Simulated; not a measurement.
**NO (doublet): trial inputs and their diagnosis at distance N1–O2 = 3.034 Å**

3 inputs are run for NO (doublet) as typed; the log has to tell whether the result can be used and what must change.

Computed with an electronic-structure code, Gaussian basis. Level: the settings change from run to run.

38 further runs of the same task are left out: 7 for a known fault of the program, 20 that didn't finish, 11 set aside as unsound or not needed.

## (1) The system

The geometry derives from a PBE0/def2-TZVP stationary point (not a proven minimum). One bond is set to the value named and the two fragments are kept rigid.

2 atoms, charge 0, spin multiplicity 2.

Atoms are counted from 1 here; the program's logs count them from 0.

No contacts short enough for the rule that draws bonds.

Geometry (Å):

```xyz
2
NO
N     0.0000    0.0000    0.0000
O     0.0000    0.0000    3.0340
```

## (2) Input 1

in.yaml

```yaml
crystal:
  periodic: [false, false, false]
  atoms:
    - {symbol: N, position_ang: [0.000000, 0.000000, 0.000000]}
    - {symbol: O, position_ang: [0.000000, 0.000000, 3.034000]}
basis:
  gaussian: {orbitals: 6-31G}
magnetization: {spin_polarized: false, initial_magnetization: 1}
hamiltonian: {xc: {name: r2SCAN}}
correlation: {method: ccsdt_q_b, electrons: valence}
scf: {lower_state_search: full}
```

Command:

```console
$ dft run in.yaml --threads 1 --pin off --events-out ev --progress --plain --max-ram 2393MiB
```

Standard output:

```text
Functional definition: r2SCAN
  name "r2SCAN"
  cite "Furness, Kaplan, Ning, Perdew & Sun, J. Phys. Chem. Lett. 11, 8208 (2020) doi:10.1021/acs.jpclett.0c02405"
  cite "Furness, Kaplan, Ning, Perdew & Sun, J. Phys. Chem. Lett. 11, 9248 (2020) doi:10.1021/acs.jpclett.0c03077"
  parent r2scan
  parameter k0 = 0.174
  parameter k1 = 0.065
  parameter a1 = 4.9479
  exchange = r2scan_x(k0 = k0, k1 = k1, a1 = a1)
  correlation = r2scan_c
319 factors; integrals over basis functions are off by at most 2.4e-8 eV
mean field evaluation 1: about -3473.8108 eV, gradient 9.5e1 eV
mean field evaluation 2: about -3473.8102 eV, gradient 9.5e1 eV
mean field evaluation 4: about -3375.8282 eV, gradient 1.5e2 eV
mean field evaluation 8: about -3520.3718 eV, gradient 1.2e1 eV
mean field evaluation 16: about -3520.8668 eV, gradient 2.2e-6 eV
mean field evaluation 32: about -3520.0066 eV, gradient 2.3e-1 eV
mean field evaluation 64: about -3520.5974 eV, gradient 1.5e-1 eV
mean field evaluation 96: about -3520.5653 eV, gradient 5.2e0 eV
mean field evaluation 128: about -3520.0672 eV, gradient 4.7e-1 eV
mean field evaluation 160: about -3520.8056 eV, gradient 2.5e-1 eV
mean field evaluation 192: about -3519.7800 eV, gradient 1.8e0 eV
mean field evaluation 224: about -3516.0648 eV, gradient 2.4e1 eV
mean field evaluation 256: about -3453.3501 eV, gradient 1.6e2 eV
mean field -3520.86677764 eV, -129.3894675492 hartree, gradient 2.1e-6 eV, S^2 0.750000; 13 other end points of the search recorded, 0 dependent functions left out
mean field evaluation 288: about -3507.9693 eV, gradient 2.3e0 eV
mean field evaluation 320: about -3511.5987 eV, gradient 4.6e-1 eV
unrestricted determinant -3511.60926627 eV, -129.0492602811 hartree, S^2 2.7434
2 core orbitals not correlated: weight in the atoms' cores, before any rotation towards them, 1.000 or more for the frozen orbitals, at most 0.000 for the correlated occupied ones
reference -3498.52193872 eV, -128.5683098645 hartree; 6, 5 occupied and 10, 11 virtual orbitals, 319 factors
second order -31.42899187 eV of doubles, -0.61018171 eV of singles
cycle   1  -11.18988916 eV  change   -8.2e-1 eV  update   1.3e-1
cycle   2  -12.29768455 eV  change    -1.1e0 eV  update   8.5e-2
cycle   3  -12.72970602 eV  change   -4.3e-1 eV  update   7.1e-2
cycle   4  -13.09926665 eV  change   -3.7e-1 eV  update   7.0e-2
cycle   5  -13.39933265 eV  change   -3.0e-1 eV  update   7.2e-2
cycle   6  -13.70255222 eV  change   -3.0e-1 eV  update   7.6e-2
cycle   7  -14.02163843 eV  change   -3.2e-1 eV  update   8.0e-2
cycle   8  -14.37170588 eV  change   -3.5e-1 eV  update   8.3e-2
cycle   9  -14.75676897 eV  change   -3.9e-1 eV  update   8.7e-2
cycle  10  -15.17691514 eV  change   -4.2e-1 eV  update   8.9e-2
cycle  11  -15.62586534 eV  change   -4.5e-1 eV  update   9.1e-2
cycle  12  -16.09184919 eV  change   -4.7e-1 eV  update   9.0e-2
cycle  13  -16.55804329 eV  change   -4.7e-1 eV  update   8.8e-2
cycle  14  -17.00496241 eV  change   -4.5e-1 eV  update   8.4e-2
cycle  15  -17.41388329 eV  change   -4.1e-1 eV  update   7.9e-2
cycle  16  -17.77056889 eV  change   -3.6e-1 eV  update   7.2e-2
cycle  17  -18.06769082 eV  change   -3.0e-1 eV  update   6.4e-2
cycle  18  -18.30508272 eV  change   -2.4e-1 eV  update   5.7e-2
cycle  19  -19.53947640 eV  change    -1.2e0 eV  update   4.9e-2
cycle  20  -17.98426457 eV  change     1.6e0 eV  update   2.4e-2
cycle  21  -18.20539225 eV  change   -2.2e-1 eV  update   4.6e-2
cycle  22  -18.27938314 eV  change   -7.4e-2 eV  update   3.4e-2
cycle  23  -18.73503389 eV  change   -4.6e-1 eV  update   3.1e-2
cycle  24  -18.74174935 eV  change   -6.7e-3 eV  update   1.5e-2
cycle  25  -18.63394862 eV  change    1.1e-1 eV  update   1.5e-2
cycle  26  -18.55592515 eV  change    7.8e-2 eV  update   1.8e-2
cycle  27  -19.00487451 eV  change   -4.5e-1 eV  update   1.9e-2
cycle  28  -18.78908400 eV  change    2.2e-1 eV  update   1.7e-2
cycle  29  -18.88303967 eV  change   -9.4e-2 eV  update   1.4e-2
cycle  30  -18.75535289 eV  change    1.3e-1 eV  update   1.6e-2
cycle  31  -18.84255878 eV  change   -8.7e-2 eV  update   1.5e-2
cycle  32  -18.84400526 eV  change   -1.4e-3 eV  update   1.7e-2
cycle  33  -18.84109968 eV  change    2.9e-3 eV  update   1.7e-2
cycle  34  -18.89681203 eV  change   -5.6e-2 eV  update   6.7e-3
cycle  35  -18.97737664 eV  change   -8.1e-2 eV  update   8.4e-3
cycle  36  -18.80031172 eV  change    1.8e-1 eV  update   1.5e-2
cycle  37  -18.80251319 eV  change   -2.2e-3 eV  update   5.7e-3
cycle  38  -18.81912933 eV  change   -1.7e-2 eV  update   6.4e-3
cycle  39  -18.84357535 eV  change   -2.4e-2 eV  update   5.7e-3
cycle  40  -18.84644697 eV  change   -2.9e-3 eV  update   8.0e-3
cycle  41  -18.84505173 eV  change    1.4e-3 eV  update   8.5e-3
cycle  42  -18.84689743 eV  change   -1.8e-3 eV  update   8.3e-3
cycle  43  -18.84915435 eV  change   -2.3e-3 eV  update   8.4e-3
cycle  44  -18.86470069 eV  change   -1.6e-2 eV  update   8.5e-3
cycle  45  -18.85358858 eV  change    1.1e-2 eV  update   9.1e-3
cycle  46  -18.83925287 eV  change    1.4e-2 eV  update   8.2e-3
cycle  47  -18.81613348 eV  change    2.3e-2 eV  update   6.4e-3
cycle  48  -18.82020387 eV  change   -4.1e-3 eV  update   4.4e-3
cycle  49  -18.87183026 eV  change   -5.2e-2 eV  update   4.7e-3
cycle  50  -18.86020178 eV  change    1.2e-2 eV  update   1.0e-2
cycle  51  -18.90166483 eV  change   -4.1e-2 eV  update   8.9e-3
cycle  52  -18.91447880 eV  change   -1.3e-2 eV  update   1.2e-2
cycle  53  -18.91425973 eV  change    2.2e-4 eV  update   1.5e-2
cycle  54  -18.92792484 eV  change   -1.4e-2 eV  update   1.5e-2
cycle  55  -18.93310514 eV  change   -5.2e-3 eV  update   1.6e-2
cycle  56  -18.87593486 eV  change    5.7e-2 eV  update   1.6e-2
cycle  57  -18.90223240 eV  change   -2.6e-2 eV  update   9.3e-3
cycle  58  -18.88015609 eV  change    2.2e-2 eV  update   1.1e-2
cycle  59  -18.88200254 eV  change   -1.8e-3 eV  update   9.8e-3
cycle  60  -18.88816225 eV  change   -6.2e-3 eV  update   9.9e-3
cycle  61  -18.86798753 eV  change    2.0e-2 eV  update   1.0e-2
cycle  62  -18.81872305 eV  change    4.9e-2 eV  update   8.8e-3
cycle  63  -18.80781209 eV  change    1.1e-2 eV  update   6.5e-3
cycle  64  -18.73456801 eV  change    7.3e-2 eV  update   3.6e-3
cycle  65  -18.76156813 eV  change   -2.7e-2 eV  update   2.2e-3
cycle  66  -18.78008705 eV  change   -1.9e-2 eV  update   1.4e-3
cycle  67  -18.78586080 eV  change   -5.8e-3 eV  update   2.2e-3
cycle  68  -18.74577992 eV  change    4.0e-2 eV  update   2.6e-3
cycle  69  -18.74974505 eV  change   -4.0e-3 eV  update   1.1e-3
cycle  70  -18.75688098 eV  change   -7.1e-3 eV  update   8.5e-4
cycle  71  -18.75780149 eV  change   -9.2e-4 eV  update   9.7e-4
cycle  72  -18.75784039 eV  change   -3.9e-5 eV  update   9.5e-4
cycle  73  -18.76419596 eV  change   -6.4e-3 eV  update   9.4e-4
cycle  74  -18.76120647 eV  change    3.0e-3 eV  update   1.4e-3
cycle  75  -18.76355698 eV  change   -2.4e-3 eV  update   8.5e-4
cycle  76  -18.74603047 eV  change    1.8e-2 eV  update   1.2e-3
cycle  77  -18.78303985 eV  change   -3.7e-2 eV  update   8.0e-4
cycle  78  -18.78675477 eV  change   -3.7e-3 eV  update   3.7e-3
cycle  79  -18.79344909 eV  change   -6.7e-3 eV  update   4.0e-3
cycle  80  -18.79191026 eV  change    1.5e-3 eV  update   4.5e-3
cycle  81  -18.85055140 eV  change   -5.9e-2 eV  update   4.1e-3
cycle  82  -18.80519490 eV  change    4.5e-2 eV  update   9.3e-3
cycle  83  -18.76237714 eV  change    4.3e-2 eV  update   5.2e-3
cycle  84  -18.80934521 eV  change   -4.7e-2 eV  update   1.8e-3
cycle  85  -18.79644247 eV  change    1.3e-2 eV  update   5.6e-3
cycle  86  -18.77859210 eV  change    1.8e-2 eV  update   4.5e-3
cycle  87  -18.82626480 eV  change   -4.8e-2 eV  update   2.8e-3
cycle  88  -18.77928629 eV  change    4.7e-2 eV  update   7.7e-3
cycle  89  -18.78227743 eV  change   -3.0e-3 eV  update   3.3e-3
cycle  90  -18.82959632 eV  change   -4.7e-2 eV  update   3.5e-3
cycle  91  -18.86789818 eV  change   -3.8e-2 eV  update   7.3e-3
cycle  92  -18.85032048 eV  change    1.8e-2 eV  update   1.0e-2
cycle  93  -18.82195072 eV  change    2.8e-2 eV  update   8.8e-3
cycle  94  -18.91635969 eV  change   -9.4e-2 eV  update   6.8e-3
cycle  95  -19.04776865 eV  change   -1.3e-1 eV  update   1.4e-2
cycle  96  -18.89563971 eV  change    1.5e-1 eV  update   2.5e-2
cycle  97  -18.82359845 eV  change    7.2e-2 eV  update   1.3e-2
cycle  98  -18.85176323 eV  change   -2.8e-2 eV  update   7.1e-3
cycle  99  -18.93913259 eV  change   -8.7e-2 eV  update   1.1e-2
cycle 100  -18.91899268 eV  change    2.0e-2 eV  update   1.6e-2
cycle 101  -18.92523464 eV  change   -6.2e-3 eV  update   1.5e-2
cycle 102  -18.88582876 eV  change    3.9e-2 eV  update   1.5e-2
cycle 103  -18.87992426 eV  change    5.9e-3 eV  update   1.2e-2
cycle 104  -18.94135926 eV  change   -6.1e-2 eV  update   1.2e-2
cycle 105  -18.89840493 eV  change    4.3e-2 eV  update   1.6e-2
cycle 106  -18.94845036 eV  change   -5.0e-2 eV  update   1.3e-2
cycle 107  -20.03109114 eV  change    -1.1e0 eV  update   1.7e-2
cycle 108  -20.46039424 eV  change   -4.3e-1 eV  update   9.8e-2
cycle 109  -19.35267048 eV  change     1.1e0 eV  update   9.2e-2
cycle 110  -19.53992306 eV  change   -1.9e-1 eV  update   4.9e-2
cycle 111  -19.14287363 eV  change    4.0e-1 eV  update   4.6e-2
cycle 112  -18.95228852 eV  change    1.9e-1 eV  update   3.4e-2
cycle 113  -19.07205843 eV  change   -1.2e-1 eV  update   3.3e-2
cycle 114  -19.34636927 eV  change   -2.7e-1 eV  update   3.5e-2
cycle 115  -19.38226144 eV  change   -3.6e-2 eV  update   3.7e-2
cycle 116  -20.06168110 eV  change   -6.8e-1 eV  update   3.8e-2
cycle 117  -18.83946070 eV  change     1.2e0 eV  update   9.3e-2
cycle 118  -19.16459589 eV  change   -3.3e-1 eV  update   4.1e-2
cycle 119  -18.88669467 eV  change    2.8e-1 eV  update   4.0e-2
cycle 120  -18.76762571 eV  change    1.2e-1 eV  update   2.6e-2
cycle 121  -18.77602551 eV  change   -8.4e-3 eV  update   2.0e-2
cycle 122  -18.92928794 eV  change   -1.5e-1 eV  update   1.9e-2
cycle 123  -19.00380331 eV  change   -7.5e-2 eV  update   1.6e-2
cycle 124  -19.00902701 eV  change   -5.2e-3 eV  update   1.6e-2
cycle 125  -19.02069738 eV  change   -1.2e-2 eV  update   1.6e-2
cycle 126  -19.07657638 eV  change   -5.6e-2 eV  update   1.5e-2
cycle 127  -19.04517752 eV  change    3.1e-2 eV  update   1.6e-2
cycle 128  -19.04117401 eV  change    4.0e-3 eV  update   1.8e-2
cycle 129  -19.36716126 eV  change   -3.3e-1 eV  update   1.6e-2
cycle 130  -19.22328298 eV  change    1.4e-1 eV  update   3.7e-2
cycle 131  -19.23480850 eV  change   -1.2e-2 eV  update   2.5e-2
cycle 132  -19.29262496 eV  change   -5.8e-2 eV  update   2.6e-2
cycle 133  -19.69509321 eV  change   -4.0e-1 eV  update   3.6e-2
cycle 134  -19.00192760 eV  change    6.9e-1 eV  update   6.6e-2
cycle 135  -19.18841504 eV  change   -1.9e-1 eV  update   3.8e-2
cycle 136  -19.01535001 eV  change    1.7e-1 eV  update   3.5e-2
cycle 137  -18.98520260 eV  change    3.0e-2 eV  update   2.7e-2
cycle 138  -19.02975859 eV  change   -4.5e-2 eV  update   2.7e-2
cycle 139  -19.05557823 eV  change   -2.6e-2 eV  update   2.9e-2
cycle 140  -19.44004708 eV  change   -3.8e-1 eV  update   3.3e-2
cycle 141  -19.39517952 eV  change    4.5e-2 eV  update   4.3e-2
cycle 142  -19.42318401 eV  change   -2.8e-2 eV  update   4.7e-2
cycle 143  -19.37992564 eV  change    4.3e-2 eV  update   4.8e-2
cycle 144  -19.49496803 eV  change   -1.2e-1 eV  update   4.5e-2
cycle 145  -18.71645943 eV  change    7.8e-1 eV  update   5.6e-2
cycle 146  -18.95633940 eV  change   -2.4e-1 eV  update   2.6e-2
cycle 147  -18.80916921 eV  change    1.5e-1 eV  update   2.5e-2
cycle 148  -18.74177804 eV  change    6.7e-2 eV  update   1.7e-2
cycle 149  -18.76789455 eV  change   -2.6e-2 eV  update   1.2e-2
cycle 150  -18.83922077 eV  change   -7.1e-2 eV  update   9.7e-3
cycle 151  -18.86573173 eV  change   -2.7e-2 eV  update   6.9e-3
cycle 152  -18.85429650 eV  change    1.1e-2 eV  update   6.1e-3
cycle 153  -18.85409101 eV  change    2.1e-4 eV  update   5.9e-3
cycle 154  -18.85720812 eV  change   -3.1e-3 eV  update   5.9e-3
cycle 155  -18.86349165 eV  change   -6.3e-3 eV  update   5.9e-3
cycle 156  -18.87359385 eV  change   -1.0e-2 eV  update   5.8e-3
cycle 157  -18.87968561 eV  change   -6.1e-3 eV  update   6.2e-3
cycle 158  -18.90589025 eV  change   -2.6e-2 eV  update   6.5e-3
cycle 159  -19.04430746 eV  change   -1.4e-1 eV  update   7.5e-3
cycle 160  -19.18449907 eV  change   -1.4e-1 eV  update   1.6e-2
cycle 161  -19.11704241 eV  change    6.7e-2 eV  update   2.7e-2
cycle 162  -19.10625209 eV  change    1.1e-2 eV  update   2.5e-2
cycle 163  -19.22229509 eV  change   -1.2e-1 eV  update   2.3e-2
cycle 164  -19.17103848 eV  change    5.1e-2 eV  update   3.8e-2
cycle 165  -19.16106411 eV  change    1.0e-2 eV  update   3.4e-2
cycle 166  -19.12965751 eV  change    3.1e-2 eV  update   3.4e-2
cycle 167  -19.03303356 eV  change    9.7e-2 eV  update   3.2e-2
cycle 168  -19.00426923 eV  change    2.9e-2 eV  update   2.2e-2
cycle 169  -19.01730793 eV  change   -1.3e-2 eV  update   2.2e-2
cycle 170  -19.04392153 eV  change   -2.7e-2 eV  update   2.5e-2
cycle 171  -19.05169384 eV  change   -7.8e-3 eV  update   2.8e-2
cycle 172  -19.12793820 eV  change   -7.6e-2 eV  update   2.8e-2
cycle 173  -19.07274348 eV  change    5.5e-2 eV  update   3.2e-2
cycle 174  -19.09377665 eV  change   -2.1e-2 eV  update   2.7e-2
cycle 175  -19.12307583 eV  change   -2.9e-2 eV  update   2.9e-2
cycle 176  -18.97500625 eV  change    1.5e-1 eV  update   3.0e-2
cycle 177  -18.94307405 eV  change    3.2e-2 eV  update   1.7e-2
cycle 178  -19.03513690 eV  change   -9.2e-2 eV  update   1.0e-2
cycle 179  -18.95012702 eV  change    8.5e-2 eV  update   2.3e-2
cycle 180  -18.97926259 eV  change   -2.9e-2 eV  update   1.4e-2
cycle 181  -18.94128116 eV  change    3.8e-2 eV  update   1.5e-2
cycle 182  -18.93763802 eV  change    3.6e-3 eV  update   1.1e-2
cycle 183  -18.98586176 eV  change   -4.8e-2 eV  update   1.0e-2
cycle 184  -18.99478504 eV  change   -8.9e-3 eV  update   1.7e-2
cycle 185  -18.89847056 eV  change    9.6e-2 eV  update   1.8e-2
cycle 186  -18.86058754 eV  change    3.8e-2 eV  update   9.9e-3
cycle 187  -18.85673966 eV  change    3.8e-3 eV  update   6.8e-3
cycle 188  -18.81571093 eV  change    4.1e-2 eV  update   7.8e-3
cycle 189  -18.80496669 eV  change    1.1e-2 eV  update   3.7e-3
cycle 190  -18.78972718 eV  change    1.5e-2 eV  update   3.0e-3
cycle 191  -18.77176908 eV  change    1.8e-2 eV  update   2.1e-3
cycle 192  -18.77396093 eV  change   -2.2e-3 eV  update   1.4e-3
cycle 193  -18.79110222 eV  change   -1.7e-2 eV  update   1.5e-3
cycle 194  -18.77762914 eV  change    1.3e-2 eV  update   2.1e-3
cycle 195  -18.80321725 eV  change   -2.6e-2 eV  update   1.3e-3
cycle 196  -18.76767022 eV  change    3.6e-2 eV  update   4.4e-3
cycle 197  -18.76511463 eV  change    2.6e-3 eV  update   2.5e-3
cycle 198  -18.76401837 eV  change    1.1e-3 eV  update   2.2e-3
cycle 199  -18.77113985 eV  change   -7.1e-3 eV  update   2.2e-3
cycle 200  -18.76025170 eV  change    1.1e-2 eV  update   3.0e-3
cycle 201  -18.75744877 eV  change    2.8e-3 eV  update   2.2e-3
cycle 202  -18.73199151 eV  change    2.5e-2 eV  update   1.7e-3
cycle 203  -18.83691885 eV  change   -1.0e-1 eV  update   1.9e-3
cycle 204  -18.94454719 eV  change   -1.1e-1 eV  update   9.7e-3
cycle 205  -18.97994686 eV  change   -3.5e-2 eV  update   2.1e-2
cycle 206  -18.99009506 eV  change   -1.0e-2 eV  update   2.4e-2
cycle 207  -19.10663201 eV  change   -1.2e-1 eV  update   2.4e-2
cycle 208  -19.03822270 eV  change    6.8e-2 eV  update   3.7e-2
cycle 209  -18.99862934 eV  change    4.0e-2 eV  update   3.0e-2
cycle 210  -18.92810296 eV  change    7.1e-2 eV  update   2.6e-2
cycle 211  -18.84252415 eV  change    8.6e-2 eV  update   1.8e-2
cycle 212  -18.80418612 eV  change    3.8e-2 eV  update   1.0e-2
cycle 213  -18.79839067 eV  change    5.8e-3 eV  update   5.7e-3
cycle 214  -18.79260883 eV  change    5.8e-3 eV  update   5.3e-3
cycle 215  -18.81440020 eV  change   -2.2e-2 eV  update   4.8e-3
cycle 216  -18.81152651 eV  change    2.9e-3 eV  update   6.8e-3
cycle 217  -18.83054660 eV  change   -1.9e-2 eV  update   6.4e-3
cycle 218  -18.81900681 eV  change    1.2e-2 eV  update   9.0e-3
cycle 219  -18.84172167 eV  change   -2.3e-2 eV  update   7.6e-3
cycle 220  -18.75840024 eV  change    8.3e-2 eV  update   9.9e-3
cycle 221  -18.75262732 eV  change    5.8e-3 eV  update   1.8e-3
cycle 222  -18.78296615 eV  change   -3.0e-2 eV  update   1.0e-3
cycle 223  -18.77854171 eV  change    4.4e-3 eV  update   3.6e-3
cycle 224  -18.79986371 eV  change   -2.1e-2 eV  update   3.7e-3
cycle 225  -18.79798449 eV  change    1.9e-3 eV  update   5.7e-3
cycle 226  -18.81466360 eV  change   -1.7e-2 eV  update   6.5e-3
cycle 227  -18.81638516 eV  change   -1.7e-3 eV  update   7.9e-3
cycle 228  -18.83350874 eV  change   -1.7e-2 eV  update   8.3e-3
cycle 229  -18.78828538 eV  change    4.5e-2 eV  update   1.0e-2
cycle 230  -18.78682289 eV  change    1.5e-3 eV  update   6.1e-3
cycle 231  -18.79461035 eV  change   -7.8e-3 eV  update   6.1e-3
cycle 232  -18.86799080 eV  change   -7.3e-2 eV  update   6.0e-3
cycle 233  -18.80982314 eV  change    5.8e-2 eV  update   1.4e-2
cycle 234  -18.82256195 eV  change   -1.3e-2 eV  update   6.6e-3
cycle 235  -18.80943552 eV  change    1.3e-2 eV  update   7.3e-3
cycle 236  -18.83914804 eV  change   -3.0e-2 eV  update   6.6e-3
cycle 237  -18.80855123 eV  change    3.1e-2 eV  update   9.4e-3
cycle 238  -18.83522012 eV  change   -2.7e-2 eV  update   6.8e-3
cycle 239  -18.85700836 eV  change   -2.2e-2 eV  update   8.6e-3
cycle 240  -18.88739586 eV  change   -3.0e-2 eV  update   1.1e-2
cycle 241  -18.82816695 eV  change    5.9e-2 eV  update   1.4e-2
cycle 242  -18.84001865 eV  change   -1.2e-2 eV  update   7.9e-3
cycle 243  -18.84259999 eV  change   -2.6e-3 eV  update   8.5e-3
cycle 244  -18.88646646 eV  change   -4.4e-2 eV  update   8.7e-3
cycle 245  -18.97984320 eV  change   -9.3e-2 eV  update   1.2e-2
cycle 246  -18.91423444 eV  change    6.6e-2 eV  update   1.9e-2
cycle 247  -18.88266000 eV  change    3.2e-2 eV  update   1.4e-2
cycle 248  -18.87097979 eV  change    1.2e-2 eV  update   1.2e-2
cycle 249  -18.87309458 eV  change   -2.1e-3 eV  update   1.1e-2
cycle 250  -19.25986944 eV  change   -3.9e-1 eV  update   1.1e-2
cycle 251  -19.22082420 eV  change    3.9e-2 eV  update   5.3e-2
cycle 252  -18.55953635 eV  change    6.6e-1 eV  update   5.5e-2
cycle 253  -18.91857475 eV  change   -3.6e-1 eV  update   2.2e-2
cycle 254  -18.75700785 eV  change    1.6e-1 eV  update   2.3e-2
cycle 255  -18.70499767 eV  change    5.2e-2 eV  update   8.1e-3
cycle 256  -18.73074890 eV  change   -2.6e-2 eV  update   4.2e-3
cycle 257  -18.76281491 eV  change   -3.2e-2 eV  update   3.1e-3
cycle 258  -18.76541724 eV  change   -2.6e-3 eV  update   2.0e-3
cycle 259  -18.75674714 eV  change    8.7e-3 eV  update   1.6e-3
cycle 260  -18.75007455 eV  change    6.7e-3 eV  update   1.6e-3
cycle 261  -18.74787017 eV  change    2.2e-3 eV  update   1.6e-3
cycle 262  -18.74904334 eV  change   -1.2e-3 eV  update   1.3e-3
cycle 263  -18.75686791 eV  change   -7.8e-3 eV  update   1.3e-3
cycle 264  -18.75460437 eV  change    2.3e-3 eV  update   1.3e-3
cycle 265  -18.75417486 eV  change    4.3e-4 eV  update   1.3e-3
cycle 266  -18.75537985 eV  change   -1.2e-3 eV  update   1.3e-3
cycle 267  -18.75862558 eV  change   -3.2e-3 eV  update   1.3e-3
cycle 268  -18.75644213 eV  change    2.2e-3 eV  update   1.4e-3
cycle 269  -18.75767470 eV  change   -1.2e-3 eV  update   1.3e-3
cycle 270  -18.75917444 eV  change   -1.5e-3 eV  update   1.3e-3
cycle 271  -18.75983629 eV  change   -6.6e-4 eV  update   1.3e-3
cycle 272  -18.75885115 eV  change    9.9e-4 eV  update   1.4e-3
cycle 273  -18.75916668 eV  change   -3.2e-4 eV  update   1.3e-3
cycle 274  -18.74615417 eV  change    1.3e-2 eV  update   1.3e-3
cycle 275  -18.74337412 eV  change    2.8e-3 eV  update   1.3e-3
cycle 276  -18.75291592 eV  change   -9.5e-3 eV  update   1.3e-3
cycle 277  -18.74803647 eV  change    4.9e-3 eV  update   1.9e-3
cycle 278  -18.74218546 eV  change    5.9e-3 eV  update   2.1e-3
cycle 279  -18.74359443 eV  change   -1.4e-3 eV  update   1.4e-3
cycle 280  -18.75319112 eV  change   -9.6e-3 eV  update   1.4e-3
cycle 281  -18.76335234 eV  change   -1.0e-2 eV  update   2.0e-3
cycle 282  -18.74581519 eV  change    1.8e-2 eV  update   2.5e-3
cycle 283  -18.73121443 eV  change    1.5e-2 eV  update   8.2e-4
cycle 284  -18.76217149 eV  change   -3.1e-2 eV  update   1.4e-3
cycle 285  -18.76111606 eV  change    1.1e-3 eV  update   2.3e-3
cycle 286  -18.76122855 eV  change   -1.1e-4 eV  update   2.3e-3
cycle 287  -18.75775634 eV  change    3.5e-3 eV  update   2.0e-3
cycle 288  -18.75334898 eV  change    4.4e-3 eV  update   2.8e-3
cycle 289  -18.74535631 eV  change    8.0e-3 eV  update   1.7e-3
cycle 290  -18.74288147 eV  change    2.5e-3 eV  update   5.3e-4
cycle 291  -18.74225804 eV  change    6.2e-4 eV  update   5.4e-4
cycle 292  -18.73832178 eV  change    3.9e-3 eV  update   5.7e-4
cycle 293  -18.73914624 eV  change   -8.2e-4 eV  update   8.1e-4
cycle 294  -18.74613502 eV  change   -7.0e-3 eV  update   7.6e-4
cycle 295  -18.74855904 eV  change   -2.4e-3 eV  update   4.8e-4
cycle 296  -18.74801384 eV  change    5.5e-4 eV  update   5.5e-4
cycle 297  -18.74728823 eV  change    7.3e-4 eV  update   5.5e-4
cycle 298  -18.74860985 eV  change   -1.3e-3 eV  update   5.6e-4
cycle 299  -18.77838726 eV  change   -3.0e-2 eV  update   6.3e-4
Error: not converged in 300 cycles: update norm 3.530e-3, energy change 6.265e-3 eV, smallest ratio of the change in the update to the step in singles and doubles: 3.9e-4
```

Wall time 20 s (1 thread of Arm Neoverse V2, shared host).

**Diagnosis.** The run did not converge. It says: «not converged in 300 cycles: update norm 3.530e-3, energy change 6.265e-3 eV, smallest ratio of the change in the update to the step in singles and doubles: 3.9e-4». 

[end of part 1 of 2]
